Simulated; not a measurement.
Si₂N₂O, first-principles data

Si2N2O:
Space group Cmc2₁ (No. 36); a = 8.9629 Å, b = 5.5481 Å, c = 4.8964 Å, α = 90.00°, β = 90.00°, γ = 90.00°

```
atom  site  symmetry       x       y       z
----  ----  --------  ------  ------  ------
Si      8b         1  0.1770  0.1504  0.2291
N       8b         1  0.2807  0.3764  0.3848
O       4a       m..  0.0000  0.2100  0.2794
```
(The calculation used a cell of 10 atoms; values per cell refer to that cell.)

Space group Cmc2_1 (No. 36); conventional cell a = 8.9629 Å, b = 5.5481 Å, c = 4.8964 Å, α = 90.00°, β = 90.00°, γ = 90.00°.

Method: PBE (plane waves, PAW). The cell and atoms are relaxed at this level. Other levels are named where they apply.

### Cell and energy

```yaml
volume_per_atom: 12.17 Å³
density: 2.73 g/cm³
Formation energy from the elements (no fitted shifts): -1.60 eV/atom
```

### Electronic structure

```yaml
band_gap: 4.91 eV (direct)
valence_band_maximum: at Γ
conduction_band_minimum: at Γ
```

Measured values beside these (the calculation is for a static lattice, so differences also hold thermal and zero-point effects unless the basis says static lattice):

```tsv
quantity	measured	PBE	basis and source
gap (eV)	5.40	4.91	optical gap; temperature not stated; as given in arXiv:2009.06932
ΔH_f (eV/atom)	-1.96	-1.60	room temperature; 298 K; as given in McBride, Gordon, Reno, NASA TM-4513 (1993)
```

The first step of the workflow began from a Materials Project structure, measured or hypothetical; the Crystallography Open Database files this formula in space group No. 36, but the cells were not matched. Whether it is the stable phase at ambient conditions was not checked. The cell was relaxed with PBE under the symmetry of its start; its stability against distortions is not shown here. The references are the lowest solids computed at this level, not always the standard phases (solids in place of the gases).

Potentials: the earlier of the program's two PAW sets.
